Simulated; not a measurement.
# BHS (triplet): PBE, r2SCAN, PBE0, B3LYP, wB97M-V, B2PLYP over vertical spin and charge gaps, cc-pVTZ, part 2 of 3

Gaussian basis; cc-pVTZ, all electrons in the functionals, frozen cores in the correlation of double hybrids and RPA. The steps go on from the part before.

## Step 15: PBE0, charge 1, doublet

Contents of in.yaml:

```yaml
crystal:
  periodic: [false, false, false]
  atoms:
    - {symbol: B, position_ang: [0.000000, -0.194210, 1.266050]}
    - {symbol: S, position_ang: [0.000000, 0.040248, -0.487697]}
    - {symbol: H, position_ang: [0.000000, 0.802670, 1.935360]}
basis:
  gaussian: {orbitals: cc-pVTZ}
total_charge: 1
magnetization: {spin_polarized: true, initial_magnetization: 1}
hamiltonian: {xc: {name: PBE0}}
output: {orbitals: {seedname: orbitals}}
```

Command:

```
> dft run in.yaml --threads 1 --pin off --events-out ev --progress --plain --max-ram 2816MiB --backend cpu
```

The log of the run (excerpt; [...] marks lines left out):

```text
Functional definition: PBE0
  name "PBE0"
  cite "Adamo & Barone, J. Chem. Phys. 110, 6158 (1999) doi:10.1063/1.478522"
  cite "Perdew, Burke & Ernzerhof, Phys. Rev. Lett. 77, 3865 (1996) doi:10.1103/PhysRevLett.77.3865"
  parent pbe
[...]
556 factors; their error is unknown
[...]
mean field -11511.83219688 eV, -423.0520302352 hartree, gradient 8.2e-6 eV, S^2 0.759317; 1 other end points of the search recorded, 0 dependent functions left out
reference -11511.83221943 eV, -423.0520310639 hartree; 11, 10 occupied and 67, 68 virtual orbitals, 556 factors
Total energy: -11511.83221943 eV, -423.0520310639 hartree
```

It took 2.5 s on 1 thread of AMD EPYC 7R13, shared host.

From the report: ⟨S²⟩ of the determinant 0.759 (pure doublet: 0.75).

From charge 0, triplet: +201.9 kcal/mol.

## Step 16: PBE0, charge 1, quartet

Changes to in.yaml since step 15:

```diff
@@ -9,4 +9,4 @@
 total_charge: 1
-magnetization: {spin_polarized: true, initial_magnetization: 1}
+magnetization: {spin_polarized: true, initial_magnetization: 3}
 hamiltonian: {xc: {name: PBE0}}
-output: {orbitals: {seedname: orbitals}}
+output: {forces: true, orbitals: {seedname: orbitals}}
```

The command is unchanged.

The log of the run (excerpt; [...] marks lines left out):

```text
Functional definition: PBE0
  name "PBE0"
  cite "Adamo & Barone, J. Chem. Phys. 110, 6158 (1999) doi:10.1063/1.478522"
  cite "Perdew, Burke & Ernzerhof, Phys. Rev. Lett. 77, 3865 (1996) doi:10.1103/PhysRevLett.77.3865"
  parent pbe
[...]
556 factors; their error is unknown
[...]
mean field -11509.56013729 eV, -422.9685335854 hartree, gradient 4.5e-5 eV, S^2 3.755993; 1 other end points of the search recorded, 0 dependent functions left out
[...]
reference -11509.56016149 eV, -422.9685344746 hartree; 12, 9 occupied and 66, 69 virtual orbitals, 556 factors
Total energy: -11509.56016149 eV, -422.9685344746 hartree
Atom 0 at     0.000000    -0.194210     1.266050 Å, force    -0.000000    -0.624065     3.350090 eV/Å
Atom 1 at     0.000000     0.040248    -0.487697 Å, force     0.000000     0.576175    -3.097009 eV/Å
Atom 2 at     0.000000     0.802670     1.935360 Å, force     0.000000     0.047890    -0.253081 eV/Å
Dipole moment:    -0.000000     0.039000     0.083435 e Å
```

Run time: 1.4 s. Hardware: 1 thread of AMD EPYC 7R13, shared host.

From the report: ⟨S²⟩ of the determinant 3.756 (pure quartet: 3.75).

From charge 0, triplet: +254.3 kcal/mol.

## Step 17: B3LYP, charge 0, triplet

Contents of in.yaml:

```yaml
crystal:
  periodic: [false, false, false]
  atoms:
    - {symbol: B, position_ang: [0.000000, -0.194210, 1.266050]}
    - {symbol: S, position_ang: [0.000000, 0.040248, -0.487697]}
    - {symbol: H, position_ang: [0.000000, 0.802670, 1.935360]}
basis:
  gaussian: {orbitals: cc-pVTZ}
magnetization: {spin_polarized: true, initial_magnetization: 2}
hamiltonian: {xc: {name: B3LYP}}
```

Launched as before.

The log of the run (excerpt; [...] marks lines left out):

```text
Functional definition: B3LYP
  name "B3LYP"
  cite "Stephens, Devlin, Chabalowski & Frisch, J. Phys. Chem. 98, 11623 (1994) doi:10.1021/j100096a001"
  cite "Becke, Phys. Rev. A 38, 3098 (1988) doi:10.1103/PhysRevA.38.3098"
  cite "Lee, Yang & Parr, Phys. Rev. B 37, 785 (1988) doi:10.1103/PhysRevB.37.785"
  cite "Vosko, Wilk & Nusair, Can. J. Phys. 58, 1200 (1980) doi:10.1139/p80-159"
[...]
556 factors; their error is unknown
[...]
mean field -11526.00807328 eV, -423.5729840843 hartree, gradient 1.1e-5 eV, S^2 2.004415; 1 other end points of the search recorded, 0 dependent functions left out
reference -11526.00825984 eV, -423.5729909401 hartree; 12, 10 occupied and 66, 68 virtual orbitals, 556 factors
Total energy: -11526.00825984 eV, -423.5729909401 hartree
```

Run time: 1.4 s. Hardware: 1 thread of AMD EPYC 7R13, shared host.

From the report: ⟨S²⟩ of the determinant 2.004 (pure triplet: 2.00).

## Step 18: B3LYP, charge 0, singlet

Changes to in.yaml since step 17:

```diff
@@ -8,3 +8,3 @@
   gaussian: {orbitals: cc-pVTZ}
-magnetization: {spin_polarized: true, initial_magnetization: 2}
+magnetization: {spin_polarized: true, initial_magnetization: 0}
 hamiltonian: {xc: {name: B3LYP}}
```

The command is unchanged.

The log of the run (excerpt; [...] marks lines left out):

```text
Functional definition: B3LYP
  name "B3LYP"
  cite "Stephens, Devlin, Chabalowski & Frisch, J. Phys. Chem. 98, 11623 (1994) doi:10.1021/j100096a001"
  cite "Becke, Phys. Rev. A 38, 3098 (1988) doi:10.1103/PhysRevA.38.3098"
  cite "Lee, Yang & Parr, Phys. Rev. B 37, 785 (1988) doi:10.1103/PhysRevB.37.785"
  cite "Vosko, Wilk & Nusair, Can. J. Phys. 58, 1200 (1980) doi:10.1139/p80-159"
[...]
556 factors; their error is unknown
[...]
mean field -11527.80167487 eV, -423.6388977268 hartree, gradient 7.6e-6 eV, S^2 0.000000; 1 other end points of the search recorded, 0 dependent functions left out
reference -11527.80186353 eV, -423.6389046598 hartree; 11, 11 occupied and 67, 67 virtual orbitals, 556 factors
Total energy: -11527.80186353 eV, -423.6389046598 hartree
```

Run time: 2.2 s. Hardware: 1 thread of AMD EPYC 7R13, shared host.

From the report: ⟨S²⟩ of the determinant 0.000 (pure singlet: 0.00).

From charge 0, triplet: -41.4 kcal/mol.

## Step 19: B3LYP, charge 0, quintet

Changes to in.yaml since step 18:

```diff
@@ -8,3 +8,3 @@
   gaussian: {orbitals: cc-pVTZ}
-magnetization: {spin_polarized: true, initial_magnetization: 0}
+magnetization: {spin_polarized: true, initial_magnetization: 4}
 hamiltonian: {xc: {name: B3LYP}}
```

Launched as before.

The log of the run (excerpt; [...] marks lines left out):

```text
Functional definition: B3LYP
  name "B3LYP"
  cite "Stephens, Devlin, Chabalowski & Frisch, J. Phys. Chem. 98, 11623 (1994) doi:10.1021/j100096a001"
  cite "Becke, Phys. Rev. A 38, 3098 (1988) doi:10.1103/PhysRevA.38.3098"
  cite "Lee, Yang & Parr, Phys. Rev. B 37, 785 (1988) doi:10.1103/PhysRevB.37.785"
  cite "Vosko, Wilk & Nusair, Can. J. Phys. 58, 1200 (1980) doi:10.1139/p80-159"
[...]
556 factors; their error is unknown
[...]
mean field -11521.51937497 eV, -423.4080274637 hartree, gradient 1.7e-5 eV, S^2 6.005333; 1 other end points of the search recorded, 0 dependent functions left out
reference -11521.51957019 eV, -423.4080346380 hartree; 13, 9 occupied and 65, 69 virtual orbitals, 556 factors
Total energy: -11521.51957019 eV, -423.4080346380 hartree
```

Run time: 1.4 s. Hardware: 1 thread of AMD EPYC 7R13, shared host.

From the report: ⟨S²⟩ of the determinant 6.005 (pure quintet: 6.00).

From charge 0, triplet: +103.5 kcal/mol.

## Step 20: B3LYP, charge 1, doublet

Changes to in.yaml since step 19:

```diff
@@ -8,3 +8,4 @@
   gaussian: {orbitals: cc-pVTZ}
-magnetization: {spin_polarized: true, initial_magnetization: 4}
+total_charge: 1
+magnetization: {spin_polarized: true, initial_magnetization: 1}
 hamiltonian: {xc: {name: B3LYP}}
```

Launched as before.

The log of the run (excerpt; [...] marks lines left out):

```text
Functional definition: B3LYP
  name "B3LYP"
  cite "Stephens, Devlin, Chabalowski & Frisch, J. Phys. Chem. 98, 11623 (1994) doi:10.1021/j100096a001"
  cite "Becke, Phys. Rev. A 38, 3098 (1988) doi:10.1103/PhysRevA.38.3098"
  cite "Lee, Yang & Parr, Phys. Rev. B 37, 785 (1988) doi:10.1103/PhysRevB.37.785"
  cite "Vosko, Wilk & Nusair, Can. J. Phys. 58, 1200 (1980) doi:10.1139/p80-159"
[...]
556 factors; their error is unknown
[...]
mean field -11517.32425473 eV, -423.2538596384 hartree, gradient 7.8e-6 eV, S^2 0.756935; 1 other end points of the search recorded, 0 dependent functions left out
reference -11517.32444281 eV, -423.2538665503 hartree; 11, 10 occupied and 67, 68 virtual orbitals, 556 factors
Total energy: -11517.32444281 eV, -423.2538665503 hartree
```

It took 2.3 s on 1 thread of AMD EPYC 7R13, shared host.

From the report: ⟨S²⟩ of the determinant 0.757 (pure doublet: 0.75).

From charge 0, triplet: +200.3 kcal/mol.

## Step 21: B3LYP, charge 1, quartet

Changes to in.yaml since step 20:

```diff
@@ -9,3 +9,3 @@
 total_charge: 1
-magnetization: {spin_polarized: true, initial_magnetization: 1}
+magnetization: {spin_polarized: true, initial_magnetization: 3}
 hamiltonian: {xc: {name: B3LYP}}
```

Launched as before.

The log of the run (excerpt; [...] marks lines left out):

```text
Functional definition: B3LYP
  name "B3LYP"
  cite "Stephens, Devlin, Chabalowski & Frisch, J. Phys. Chem. 98, 11623 (1994) doi:10.1021/j100096a001"
  cite "Becke, Phys. Rev. A 38, 3098 (1988) doi:10.1103/PhysRevA.38.3098"
  cite "Lee, Yang & Parr, Phys. Rev. B 37, 785 (1988) doi:10.1103/PhysRevB.37.785"
  cite "Vosko, Wilk & Nusair, Can. J. Phys. 58, 1200 (1980) doi:10.1139/p80-159"
[...]
556 factors; their error is unknown
[...]
mean field -11514.90959801 eV, -423.1651226407 hartree, gradient 1.1e-5 eV, S^2 3.754470; 1 other end points of the search recorded, 0 dependent functions left out
reference -11514.90979039 eV, -423.1651297106 hartree; 12, 9 occupied and 66, 69 virtual orbitals, 556 factors
Total energy: -11514.90979039 eV, -423.1651297106 hartree
```

Wall time 1.2 s (1 thread of AMD EPYC 7R13, shared host).

From the report: ⟨S²⟩ of the determinant 3.754 (pure quartet: 3.75).

From charge 0, triplet: +255.9 kcal/mol.

## Step 22: wB97M-V, charge 0, triplet

Changes to in.yaml since step 21:

```diff
@@ -8,4 +8,4 @@
   gaussian: {orbitals: cc-pVTZ}
-total_charge: 1
-magnetization: {spin_polarized: true, initial_magnetization: 3}
-hamiltonian: {xc: {name: B3LYP}}
+magnetization: {spin_polarized: true, initial_magnetization: 2}
+hamiltonian: {xc: {name: wB97M-V}}
+output: {forces: true, orbitals: {seedname: orbitals}}
```

Same command.

The log of the run:

```text
Functional definition: wB97M-V
  name "wB97M-V"
  cite "Mardirossian & Head-Gordon, J. Chem. Phys. 144, 214110 (2016) doi:10.1063/1.4952647"
  cite "Becke, J. Chem. Phys. 107, 8554 (1997) doi:10.1063/1.475007"
  cite "Vydrov & Van Voorhis, J. Chem. Phys. 133, 244103 (2010) doi:10.1063/1.3521275"
  # Of w^i u^j: cxij and so on, Table III.
  parameter omega = 0.3/bohr
  parameter cx = 0.15
  parameter cx01 = 1.007
  parameter cx10 = 0.259
  parameter css00 = 0.443
  parameter css04 = -1.437
  parameter css10 = -4.535
  parameter css20 = -3.390
  parameter css43 = 4.278
  parameter cos00 = 1.000
  parameter cos10 = 1.358
  parameter cos20 = 2.924
  parameter cos21 = -8.812
  parameter cos60 = -1.390
  parameter cos61 = 9.142
  parameter b = 6.0
  parameter c = 0.01
  gx(w, u) = 1 - cx + cx01*u + cx10*w
  gss(w, u) = css00 + css04*u^4 + css10*w + css20*w^2 + css43*w^4*u^3
  gos(w, u) = cos00 + cos10*w + (cos20 + cos21*u)*w^2 + (cos60 + cos61*u)*w^6
  exchange = spin_sum(e_x_unif_sr(omega)*gx(b97_w, b97_u_x)) + cx*exact_x_sr(omega) + exact_x_lr(omega)
  correlation = spin_sum(e_c_pw_mod_same_spin*gss(b97_w, b97_u_same))
      + integral(e_c_pw_mod_opposite_spin*gos(b97_w_opposite, b97_u_opposite)) + vv10(b, c)
547 factors; their error is unknown
104 factors; integrals over basis functions are off by at most 3.1e-5 eV
mean field evaluation 1: about -11523.7531 eV, gradient 6.1e0 eV
mean field evaluation 2: about -11524.1236 eV, gradient 2.2e0 eV
mean field evaluation 4: about -11524.2217 eV, gradient 5.4e-1 eV
mean field evaluation 8: about -11524.2414 eV, gradient 6.8e-2 eV
mean field evaluation 16: about -11524.2390 eV, gradient 3.3e-4 eV
mean field -11524.23899278 eV, -423.5079715747 hartree, gradient 2.7e-5 eV, S^2 2.002857; 1 other end points of the search recorded, 0 dependent functions left out
the calculation of the forces begins
reference -11524.23902527 eV, -423.5079727689 hartree; 12, 10 occupied and 66, 68 virtual orbitals, 547 factors
Total energy: -11524.23902527 eV, -423.5079727689 hartree
Atom 0 at     0.000000    -0.194210     1.266050 Å, force     0.000000     0.146409     0.204019 eV/Å
Atom 1 at     0.000000     0.040248    -0.487697 Å, force    -0.000000     0.006409    -0.117862 eV/Å
Atom 2 at     0.000000     0.802670     1.935360 Å, force    -0.000000    -0.152818    -0.086157 eV/Å
Dipole moment:    -0.000000     0.046549    -0.045033 e Å
```

It took 8.5 s on 1 thread of AMD EPYC 7R13, shared host; peak memory 0.27 GiB.

From the report: ⟨S²⟩ of the determinant 2.003 (pure triplet: 2.00).

## Step 23: wB97M-V, charge 0, singlet

Changes to in.yaml since step 22:

```diff
@@ -8,3 +8,3 @@
   gaussian: {orbitals: cc-pVTZ}
-magnetization: {spin_polarized: true, initial_magnetization: 2}
+magnetization: {spin_polarized: true, initial_magnetization: 0}
 hamiltonian: {xc: {name: wB97M-V}}
```

Launched as before.

The log of the run (excerpt; [...] marks lines left out):

```text
Functional definition: wB97M-V
  name "wB97M-V"
  cite "Mardirossian & Head-Gordon, J. Chem. Phys. 144, 214110 (2016) doi:10.1063/1.4952647"
  cite "Becke, J. Chem. Phys. 107, 8554 (1997) doi:10.1063/1.475007"
  cite "Vydrov & Van Voorhis, J. Chem. Phys. 133, 244103 (2010) doi:10.1063/1.3521275"
  # Of w^i u^j: cxij and so on, Table III.
[...]
  gx(w, u) = 1 - cx + cx01*u + cx10*w
[...]
reference -11526.14521781 eV, -423.5780240526 hartree; 11, 11 occupied and 67, 67 virtual orbitals, 547 factors
Total energy: -11526.14521781 eV, -423.5780240526 hartree
Atom 0 at     0.000000    -0.194210     1.266050 Å, force     0.000000     2.985067    -5.717584 eV/Å
Atom 1 at     0.000000     0.040248    -0.487697 Å, force    -0.000000    -1.762445     4.495104 eV/Å
Atom 2 at     0.000000     0.802670     1.935360 Å, force    -0.000000    -1.222622     1.222481 eV/Å
Dipole moment:    -0.000000    -0.000119     0.343412 e Å
```

It took 9 s on 1 thread of AMD EPYC 7R13, shared host; peak memory 0.27 GiB.

From the report: ⟨S²⟩ of the determinant 0.000 (pure singlet: 0.00).

From charge 0, triplet: -44.0 kcal/mol.

## Step 24: wB97M-V, charge 0, quintet

Changes to in.yaml since step 23:

```diff
@@ -8,3 +8,3 @@
   gaussian: {orbitals: cc-pVTZ}
-magnetization: {spin_polarized: true, initial_magnetization: 0}
+magnetization: {spin_polarized: true, initial_magnetization: 4}
 hamiltonian: {xc: {name: wB97M-V}}
```

Launched as before.

The log of the run:

```text
Functional definition: wB97M-V
  name "wB97M-V"
  cite "Mardirossian & Head-Gordon, J. Chem. Phys. 144, 214110 (2016) doi:10.1063/1.4952647"
  cite "Becke, J. Chem. Phys. 107, 8554 (1997) doi:10.1063/1.475007"
  cite "Vydrov & Van Voorhis, J. Chem. Phys. 133, 244103 (2010) doi:10.1063/1.3521275"
  # Of w^i u^j: cxij and so on, Table III.
  parameter omega = 0.3/bohr
  parameter cx = 0.15
  parameter cx01 = 1.007
  parameter cx10 = 0.259
  parameter css00 = 0.443
  parameter css04 = -1.437
  parameter css10 = -4.535
  parameter css20 = -3.390
  parameter css43 = 4.278
  parameter cos00 = 1.000
  parameter cos10 = 1.358
  parameter cos20 = 2.924
  parameter cos21 = -8.812
  parameter cos60 = -1.390
  parameter cos61 = 9.142
  parameter b = 6.0
  parameter c = 0.01
  gx(w, u) = 1 - cx + cx01*u + cx10*w
  gss(w, u) = css00 + css04*u^4 + css10*w + css20*w^2 + css43*w^4*u^3
  gos(w, u) = cos00 + cos10*w + (cos20 + cos21*u)*w^2 + (cos60 + cos61*u)*w^6
  exchange = spin_sum(e_x_unif_sr(omega)*gx(b97_w, b97_u_x)) + cx*exact_x_sr(omega) + exact_x_lr(omega)
  correlation = spin_sum(e_c_pw_mod_same_spin*gss(b97_w, b97_u_same))
      + integral(e_c_pw_mod_opposite_spin*gos(b97_w_opposite, b97_u_opposite)) + vv10(b, c)
547 factors; their error is unknown
104 factors; integrals over basis functions are off by at most 3.1e-5 eV
mean field evaluation 1: about -11517.7999 eV, gradient 1.5e1 eV
mean field evaluation 2: about -11519.0896 eV, gradient 9.7e0 eV
mean field evaluation 4: about -11519.6942 eV, gradient 5.0e-1 eV
mean field evaluation 8: about -11519.7040 eV, gradient 1.4e-1 eV
mean field evaluation 16: about -11519.7049 eV, gradient 7.7e-4 eV
mean field -11519.70491006 eV, -423.3413471081 hartree, gradient 4.3e-5 eV, S^2 6.003643; 1 other end points of the search recorded, 0 dependent functions left out
the calculation of the forces begins
reference -11519.70494120 eV, -423.3413482527 hartree; 13, 9 occupied and 65, 69 virtual orbitals, 547 factors
Total energy: -11519.70494120 eV, -423.3413482527 hartree
Atom 0 at     0.000000    -0.194210     1.266050 Å, force     0.000000    -1.087296     3.711350 eV/Å
Atom 1 at     0.000000     0.040248    -0.487697 Å, force    -0.000000     0.806238    -3.244844 eV/Å
Atom 2 at     0.000000     0.802670     1.935360 Å, force     0.000000     0.281057    -0.466506 eV/Å
Dipole moment:    -0.000000     0.124794    -0.679686 e Å
```

It took 4.9 s on 1 thread of AMD EPYC 7R13, shared host.

From the report: ⟨S²⟩ of the determinant 6.004 (pure quintet: 6.00).

From charge 0, triplet: +104.6 kcal/mol.

## Step 25: wB97M-V, charge 1, doublet

Changes to in.yaml since step 24:

```diff
@@ -8,4 +8,5 @@
   gaussian: {orbitals: cc-pVTZ}
-magnetization: {spin_polarized: true, initial_magnetization: 4}
+total_charge: 1
+magnetization: {spin_polarized: true, initial_magnetization: 1}
 hamiltonian: {xc: {name: wB97M-V}}
-output: {forces: true, orbitals: {seedname: orbitals}}
+output: {orbitals: {seedname: orbitals}}
```

Launched as before.

The log of the run (excerpt; [...] marks lines left out):

```text
Functional definition: wB97M-V
  name "wB97M-V"
  cite "Mardirossian & Head-Gordon, J. Chem. Phys. 144, 214110 (2016) doi:10.1063/1.4952647"
  cite "Becke, J. Chem. Phys. 107, 8554 (1997) doi:10.1063/1.475007"
  cite "Vydrov & Van Voorhis, J. Chem. Phys. 133, 244103 (2010) doi:10.1063/1.3521275"
  # Of w^i u^j: cxij and so on, Table III.
[...]
  gx(w, u) = 1 - cx + cx01*u + cx10*w
[...]
      + integral(e_c_pw_mod_opposite_spin*gos(b97_w_opposite, b97_u_opposite)) + vv10(b, c)
547 factors; their error is unknown
104 factors; integrals over basis functions are off by at most 3.1e-5 eV
[...]
mean field -11515.78154545 eV, -423.1971661181 hartree, gradient 6.8e-6 eV, S^2 0.754653; 1 other end points of the search recorded, 0 dependent functions left out
reference -11515.78158037 eV, -423.1971674014 hartree; 11, 10 occupied and 67, 68 virtual orbitals, 547 factors
Total energy: -11515.78158037 eV, -423.1971674014 hartree
```

Run time: 8.5 s. Hardware: 1 thread of AMD EPYC 7R13, shared host; peak memory 0.28 GiB.

From the report: ⟨S²⟩ of the determinant 0.755 (pure doublet: 0.75).

From charge 0, triplet: +195.0 kcal/mol.

## Step 26: wB97M-V, charge 1, quartet

Changes to in.yaml since step 25:

```diff
@@ -9,4 +9,4 @@
 total_charge: 1
-magnetization: {spin_polarized: true, initial_magnetization: 1}
+magnetization: {spin_polarized: true, initial_magnetization: 3}
 hamiltonian: {xc: {name: wB97M-V}}
-output: {orbitals: {seedname: orbitals}}
+output: {forces: true, orbitals: {seedname: orbitals}}
```

Launched as before.

The log of the run:

```text
Functional definition: wB97M-V
  name "wB97M-V"
  cite "Mardirossian & Head-Gordon, J. Chem. Phys. 144, 214110 (2016) doi:10.1063/1.4952647"
  cite "Becke, J. Chem. Phys. 107, 8554 (1997) doi:10.1063/1.475007"
  cite "Vydrov & Van Voorhis, J. Chem. Phys. 133, 244103 (2010) doi:10.1063/1.3521275"
  # Of w^i u^j: cxij and so on, Table III.
  parameter omega = 0.3/bohr
  parameter cx = 0.15
  parameter cx01 = 1.007
  parameter cx10 = 0.259
  parameter css00 = 0.443
  parameter css04 = -1.437
  parameter css10 = -4.535
  parameter css20 = -3.390
  parameter css43 = 4.278
  parameter cos00 = 1.000
  parameter cos10 = 1.358
  parameter cos20 = 2.924
  parameter cos21 = -8.812
  parameter cos60 = -1.390
  parameter cos61 = 9.142
  parameter b = 6.0
  parameter c = 0.01
  gx(w, u) = 1 - cx + cx01*u + cx10*w
  gss(w, u) = css00 + css04*u^4 + css10*w + css20*w^2 + css43*w^4*u^3
  gos(w, u) = cos00 + cos10*w + (cos20 + cos21*u)*w^2 + (cos60 + cos61*u)*w^6
  exchange = spin_sum(e_x_unif_sr(omega)*gx(b97_w, b97_u_x)) + cx*exact_x_sr(omega) + exact_x_lr(omega)
  correlation = spin_sum(e_c_pw_mod_same_spin*gss(b97_w, b97_u_same))
      + integral(e_c_pw_mod_opposite_spin*gos(b97_w_opposite, b97_u_opposite)) + vv10(b, c)
547 factors; their error is unknown
104 factors; integrals over basis functions are off by at most 3.1e-5 eV
mean field evaluation 1: about -11512.5998 eV, gradient 9.4e0 eV
mean field evaluation 2: about -11513.1254 eV, gradient 3.2e0 eV
mean field evaluation 4: about -11513.2297 eV, gradient 4.9e-1 eV
mean field evaluation 8: about -11513.2440 eV, gradient 6.4e-2 eV
mean field evaluation 16: about -11513.2405 eV, gradient 4.8e-4 eV
mean field -11513.24054043 eV, -423.1037859060 hartree, gradient 7.9e-5 eV, S^2 3.753017; 1 other end points of the search recorded, 0 dependent functions left out
the calculation of the forces begins
reference -11513.24057413 eV, -423.1037871444 hartree; 12, 9 occupied and 66, 69 virtual orbitals, 547 factors
Total energy: -11513.24057413 eV, -423.1037871444 hartree
Atom 0 at     0.000000    -0.194210     1.266050 Å, force     0.000000    -0.405089     3.471441 eV/Å
Atom 1 at     0.000000     0.040248    -0.487697 Å, force    -0.000000     0.558310    -3.120185 eV/Å
Atom 2 at     0.000000     0.802670     1.935360 Å, force     0.000000    -0.153221    -0.351256 eV/Å
Dipole moment:    -0.000000     0.032082     0.055509 e Å
```

Run time: 4.3 s. Hardware: 1 thread of AMD EPYC 7R13, shared host.

From the report: ⟨S²⟩ of the determinant 3.753 (pure quartet: 3.75).

From charge 0, triplet: +253.6 kcal/mol.

(Part 2 of 3 ends here.)
